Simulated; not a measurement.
**BSi+ (triplet): one geometry, many settings at distance Si1–B2 = 3.329 Å**

What do other methods and options give for BSi+ (triplet) at this geometry, and how long do they take?

Method: the settings change from run to run; program: unnamed code, Gaussian basis.

17 further runs of the same task are left out: 1 for a known fault of the program, 13 that didn't finish, 3 set aside as unsound or not needed.

**1. The geometry**

The geometry derives from a PBE0/def2-TZVP stationary point (not a proven minimum). One bond is set to the value named and the two fragments are kept rigid.

2 atoms, charge 1, spin multiplicity 3.

Atoms are counted from 1 here; the program's logs count them from 0.

No contacts short enough for the rule that draws bonds.

**2. CCSD on UHF/cc-pVDZ**

The input, in.yaml:

```yaml
crystal:
  periodic: [false, false, false]
  atoms:
    - {symbol: Si, position_ang: [0.000000, 0.000000, 0.000000]}
    - {symbol: B, position_ang: [0.000000, 0.000000, 3.329000]}
basis:
  gaussian: {orbitals: cc-pVDZ}
total_charge: 1
magnetization: {spin_polarized: true, initial_magnetization: 2}
correlation: {method: ccsd, electrons: valence, diis_vectors: 12}
scf: {omitted_lower_state_checks: [cluster_reference]}
```

Command:

```console
$ dft run in.yaml --threads 1 --pin off --events-out ev --progress --plain --max-ram 2393MiB
```

The program printed, shortened:

```text
Functional definition: HF
  name "HF"
  cite "Fock, Z. Phys. 61, 126 (1930) doi:10.1007/BF01340294"
  parent pbe
[...]
318 factors; integrals over basis functions are off by at most 8.3e-4 eV
[...]
mean field -8520.80698195 eV, -313.1338809761 hartree, gradient 2.4e-6 eV, S^2 2.047195; 18 other end points of the search recorded, 0 dependent functions left out
6 core orbitals not correlated: weight in the atoms' cores, before any rotation towards them, 1.000 or more for the frozen orbitals, at most 0.000 for the correlated occupied ones
reference -8520.80698195 eV, -313.1338809761 hartree; 4, 2 occupied and 22, 24 virtual orbitals, 318 factors
second order -2.10373592 eV of doubles, -0.00000000 eV of singles
cycle   1  -2.76905318 eV  change   -6.7e-1 eV  update   8.8e-2
[...]
cycle  15  -3.25646302 eV  change    8.5e-7 eV  update   2.9e-6
Total energy: -8524.06344497 eV, -313.2535537849 hartree
Checks for a lower state left out: cluster_reference
```

It took 1.1 s on 1 thread of Arm Neoverse V1, shared host.

From the report: ⟨S²⟩ of the determinant 2.047 (pure triplet: 2.00); correlation -3.2565 eV; T1 0.038; largest double amplitude 0.11.

**3. MP2 on UHF/6-31++G****

The input, in.yaml:

```yaml
crystal:
  periodic: [false, false, false]
  atoms:
    - {symbol: Si, position_ang: [0.000000, 0.000000, 0.000000]}
    - {symbol: B, position_ang: [0.000000, 0.000000, 3.329000]}
basis:
  gaussian: {orbitals: "6-31++G**"}
total_charge: 1
magnetization: {spin_polarized: true, initial_magnetization: 2}
correlation: {method: mp2, electrons: valence}
```

The command is unchanged.

The program printed, shortened:

```text
Functional definition: HF
  name "HF"
  cite "Fock, Z. Phys. 61, 126 (1930) doi:10.1007/BF01340294"
  parent pbe
[...]
352 factors; integrals over basis functions are off by at most 3.9e-4 eV
[...]
mean field -8520.24254634 eV, -313.1131383503 hartree, gradient 6.9e-6 eV, S^2 2.047071; 16 other end points of the search recorded, 0 dependent functions left out
6 core orbitals not correlated: weight in the atoms' cores, before any rotation towards them, 1.000 or more for the frozen orbitals, at most 0.000 for the correlated occupied ones
reference -8520.24254634 eV, -313.1131383503 hartree; 4, 2 occupied and 32, 34 virtual orbitals, 352 factors
second order -2.07001415 eV of doubles, -0.00000000 eV of singles
Total energy: -8522.31256049 eV, -313.1892099671 hartree
```

Run time: 1.1 s. Hardware: 1 thread of Arm Neoverse V1, shared host.

From the report: ⟨S²⟩ of the determinant 2.047 (pure triplet: 2.00).

**4. CCSDT(Q) on UHF/6-31G**

Changes to in.yaml since step 3:

```diff
@@ -6,5 +6,5 @@
 basis:
-  gaussian: {orbitals: "6-31++G**"}
+  gaussian: {orbitals: 6-31G}
 total_charge: 1
 magnetization: {spin_polarized: true, initial_magnetization: 2}
-correlation: {method: mp2, electrons: valence}
+correlation: {method: ccsdt_q, electrons: outside_noble_gas}
```

Launched as before.

The program printed, shortened:

```text
Functional definition: HF
  name "HF"
  cite "Fock, Z. Phys. 61, 126 (1930) doi:10.1007/BF01340294"
  parent pbe
[...]
444 factors; integrals over basis functions are off by at most 1.6e-7 eV
[...]
mean field -8520.07612352 eV, -313.1070224242 hartree, gradient 5.4e-6 eV, S^2 2.048675; 24 other end points of the search recorded, 0 dependent functions left out
determinant -8520.07612352 eV, -313.1070224242 hartree, with singles and doubles -8522.26701949 eV, -313.1875363661 hartree
determinant -8519.13887446 eV, -313.0725791568 hartree, with singles and doubles -8521.22315861 eV, -313.1491751863 hartree
determinant -8519.08572794 eV, -313.0706260580 hartree, with singles and doubles -8520.95137493 eV, -313.1391873205 hartree
determinant -8519.05130111 eV, -313.0693608953 hartree, with singles and doubles -8520.99782845 eV, -313.1408944557 hartree
[...]
determinant -8517.24811596 eV, -313.0030950633 hartree, with singles and doubles -8518.19770449 eV, -313.0379917981 hartree
determinant -8516.90352675 eV, -312.9904316435 hartree, with singles and doubles -8517.90570151 eV, -313.0272608866 hartree
determinant -8516.73555776 eV, -312.9842588969 hartree, with singles and doubles -8517.75155086 eV, -313.0215959546 hartree
6 core orbitals not correlated: weight in the atoms' cores, before any rotation towards them, 1.000 or more for the frozen orbitals, at most 0.000 for the correlated occupied ones
reference -8520.07612352 eV, -313.1070224242 hartree; 4, 2 occupied and 12, 14 virtual orbitals, 444 factors
second order -1.20922466 eV of doubles, -0.00000000 eV of singles
cycle   1  -1.68179812 eV  change   -5.1e-1 eV  update   8.6e-2
[...]
cycle  25  -2.24173345 eV  change    4.2e-8 eV  update   5.8e-7
perturbative correction -0.00080031 eV, -0.0000294110 hartree
WARN: these amplitudes may be one of several solutions (largest doubles amplitude 0.11, level shift 0.52 eV)
Total energy: -8522.31865728 eV, -313.1894340200 hartree
```

Wall time 3.6 s (1 thread of Arm Neoverse V1, shared host).

From the report: ⟨S²⟩ of the determinant 2.049 (pure triplet: 2.00); correlation -2.2425 eV; T1 0.046; largest double amplitude 0.11. The report flags that the cluster equations may have other roots.

**5. MRCISD+Q(2,7)/cc-pVDZ**

The input, in.yaml:

```yaml
crystal:
  periodic: [false, false, false]
  atoms:
    - {symbol: Si, position_ang: [0.000000, 0.000000, 0.000000]}
    - {symbol: B, position_ang: [0.000000, 0.000000, 3.329000]}
basis:
  gaussian: {orbitals: cc-pVDZ}
total_charge: 1
magnetization: {spin_polarized: false, initial_magnetization: 2}
correlation: {method: fic_mrcisd_q, electrons: outside_noble_gas, active_space: {window: {electrons: 2, orbitals: 7}, states: [{multiplicity: 3, weights: [1, 0.5, 1]}]}}
scf: {lower_state_search: full}
```

The command is unchanged.

The program printed, shortened:

```text
Functional definition: HF
  name "HF"
  cite "Fock, Z. Phys. 61, 126 (1930) doi:10.1007/BF01340294"
  parent pbe
[...]
570 factors; integrals over basis functions are off by at most 1.7e-7 eV
[...]
mean field -8520.58236608 eV, -313.1256264951 hartree, gradient 2.9e-6 eV, S^2 2.000000; 21 other end points of the search recorded, 0 dependent functions left out
reference -8520.58236608 eV, -313.1256264951 hartree; 10, 8 occupied and 22, 24 virtual orbitals, 570 factors
state -8520.66430382 eV, -313.1286376516 hartree
state -8520.63686093 eV, -313.1276291442 hartree
state -8519.84686971 eV, -313.0985975024 hartree
contracted CI cycle   1: correlation 0.00000000 eV, 0.0000000000 hartree, residual 9.81e0 eV
contracted CI cycle   2: correlation -2.91517197 eV, -0.1071305941 hartree, residual 2.46e0 eV
[...]
contracted CI cycle   2: correlation -2.91051335 eV, -0.1069593927 hartree, residual 2.33e0 eV
contracted CI cycle   3: correlation -3.14294443 eV, -0.1155010775 hartree, residual 1.01e0 eV
contracted CI cycle   4: correlation -3.17277491 eV, -0.1165973274 hartree, residual 3.42e-1 eV
contracted CI cycle   5: correlation -3.17622141 eV, -0.1167239840 hartree, residual 1.12e-1 eV
contracted CI cycle   6: correlation -3.17665714 eV, -0.1167399966 hartree, residual 4.78e-2 eV
contracted CI cycle   7: correlation -3.17673583 eV, -0.1167428884 hartree, residual 1.55e-2 eV
contracted CI cycle   8: correlation -3.17674300 eV, -0.1167431518 hartree, residual 5.78e-3 eV
contracted CI cycle   9: correlation -3.17674402 eV, -0.1167431894 hartree, residual 1.97e-3 eV
contracted CI cycle  10: correlation -3.17674416 eV, -0.1167431945 hartree, residual 7.75e-4 eV
state -8519.84686971 eV, -313.0985975024 hartree; corrected -8523.42131970 eV, -313.2299561167 hartree
Total energy: -8523.92610981 eV, -313.2485068108 hartree
```

Run time: 3.4 s. Hardware: 1 thread of Arm Neoverse V1, shared host.

From the report: 12 determinants; active occupations (of the averaged states) 0.66, 0.58, 0.48, 0.14, 0.12, 0.02, 0.00.

**6. BCCD on UHF/def2-SVP**

The input, in.yaml:

```yaml
crystal:
  periodic: [false, false, false]
  atoms:
    - {symbol: Si, position_ang: [0.000000, 0.000000, 0.000000]}
    - {symbol: B, position_ang: [0.000000, 0.000000, 3.329000]}
basis:
  gaussian: {orbitals: def2-SVP}
total_charge: 1
magnetization: {spin_polarized: true, initial_magnetization: 2}
correlation: {method: bccd, electrons: outside_noble_gas}
```

Same command.

The program printed, shortened:

```text
Functional definition: HF
  name "HF"
  cite "Fock, Z. Phys. 61, 126 (1930) doi:10.1007/BF01340294"
  parent pbe
[...]
310 factors; integrals over basis functions are off by at most 3.9e-4 eV
[...]
mean field -8517.34088537 eV, -313.0065042762 hartree, gradient 2.9e-6 eV, S^2 2.049053; 27 other end points of the search recorded, 0 dependent functions left out
determinant -8517.34088537 eV, -313.0065042762 hartree, with singles and doubles -8520.52309651 eV, -313.1234483787 hartree
determinant -8516.55496415 eV, -312.9776222042 hartree, with singles and doubles -8519.59526610 eV, -313.0893512400 hartree
determinant -8516.49855656 eV, -312.9755492636 hartree, with singles and doubles -8519.63835854 eV, -313.0909348582 hartree
determinant -8516.48092523 eV, -312.9749013240 hartree, with singles and doubles -8519.44780414 eV, -313.0839321130 hartree
[...]
determinant -8514.78882614 eV, -312.9127178294 hartree, with singles and doubles -8516.56932081 eV, -312.9781498018 hartree
determinant -8514.49970165 eV, -312.9020927006 hartree, with singles and doubles -8518.12956619 eV, -313.0354877621 hartree
determinant -8514.47152348 eV, -312.9010571717 hartree, with singles and doubles -8516.26243629 eV, -312.9668720038 hartree
determinant -8514.27724129 eV, -312.8939174329 hartree, with singles and doubles -8516.09485345 eV, -312.9607134479 hartree
6 core orbitals not correlated: weight in the atoms' cores, before any rotation towards them, 1.000 or more for the frozen orbitals, at most 0.000 for the correlated occupied ones
reference -8517.34088537 eV, -313.0065042762 hartree; 4, 2 occupied and 22, 24 virtual orbitals, 310 factors
second order -2.06318097 eV of doubles, -0.00000000 eV of singles
cycle   1  -3.18934067 eV  change   -7.1e-3 eV  update   1.0e-2
[...]
cycle  13  -3.18243409 eV  change   -2.1e-6 eV  update   3.5e-6
Total energy: -8520.52331945 eV, -313.1234565718 hartree
```

Run time: 3.5 s. Hardware: 1 thread of Arm Neoverse V1, shared host.

From the report: ⟨S²⟩ of the determinant 2.049 (pure triplet: 2.00); correlation -3.1824 eV; largest double amplitude 0.10.

**7. CCSDT on ROHF/6-31G***

The input, in.yaml:

```yaml
crystal:
  periodic: [false, false, false]
  atoms:
    - {symbol: Si, position_ang: [0.000000, 0.000000, 0.000000]}
    - {symbol: B, position_ang: [0.000000, 0.000000, 3.329000]}
basis:
  gaussian: {orbitals: "6-31G*"}
total_charge: 1
magnetization: {spin_polarized: false, initial_magnetization: 2}
correlation: {method: ccsdt, electrons: valence}
scf: {omitted_lower_state_checks: [cluster_reference]}
output: {forces: true}
```

The command is unchanged.

The program printed, shortened:

```text
Functional definition: HF
  name "HF"
  cite "Fock, Z. Phys. 61, 126 (1930) doi:10.1007/BF01340294"
  parent pbe
[...]
511 factors; integrals over basis functions are off by at most 1.2e-7 eV
[...]
mean field -8520.00841638 eV, -313.1045342329 hartree, gradient 2.5e-6 eV, S^2 2.000000; 15 other end points of the search recorded, 0 dependent functions left out
6 core orbitals not correlated: weight in the atoms' cores, before any rotation towards them, 1.000 or more for the frozen orbitals, at most 0.000 for the correlated occupied ones
reference -8520.00841638 eV, -313.1045342329 hartree; 4, 2 occupied and 24, 26 virtual orbitals, 511 factors
second order -2.16300583 eV of doubles, -0.10078558 eV of singles
cycle   1  -2.85248330 eV  change   -6.4e-1 eV  update   8.8e-2
[...]
cycle  27  -3.41973171 eV  change   -1.3e-7 eV  update   1.7e-7
WARN: these amplitudes may be one of several solutions (largest doubles amplitude 0.13, level shift 0.55 eV)
[...]
Total energy: -8523.42814809 eV, -313.2302070553 hartree
Atom 0 at     0.000000     0.000000     0.000000 Å, force    -0.000000     0.000000     0.842557 eV/Å
Atom 1 at     0.000000     0.000000     3.329000 Å, force     0.000000    -0.000000    -0.842557 eV/Å
Dipole moment:     0.000000    -0.000000     0.591513 e Å
Checks for a lower state left out: cluster_reference
```

Run time: 13 s. Hardware: 1 thread of Arm Neoverse V1, shared host.

From the report: correlation -3.4197 eV; T1 0.051; largest double amplitude 0.13. The report flags that the cluster equations may have other roots.

**8. All runs side by side**

Where basis and cores are those of an earlier FCI/cc-pVDZ run (-8524.1854 eV), and the state is the same kind, the miss against it is given. † marks a result that the program doubts.

```csv
level,correlated,functions,energy (eV),from FCI (meV),time
CCSD on UHF/cc-pVDZ,valence,32,-8524.0634,122.0,1.1 s
MP2 on UHF/6-31++G**,valence,42,-8522.3126,,1.1 s
CCSDT(Q) on UHF/6-31G †,outside noble gas,22,-8522.3187,,3.6 s
"MRCISD+Q(2,7)/cc-pVDZ (mean of several states)",outside noble gas,32,-8523.9261,,3.4 s
BCCD on UHF/def2-SVP,outside noble gas,32,-8520.5233,,3.5 s
CCSDT on ROHF/6-31G* †,valence,34,-8523.4281,,13 s
```

**9. Results**

| quantity | value |
| --- | --- |
| runs | 6 |
| quickest | CCSD on UHF/cc-pVDZ, 1.1 s |
| slowest | CCSDT on ROHF/6-31G* †, 13 s |

**Reading.** Total energies in different bases, with other cores or another treatment of relativity can't be set against each other. CCSDT on ROHF/6-31G* † took 12 times as long as CCSD on UHF/cc-pVDZ; the jobs differ in more than the method.
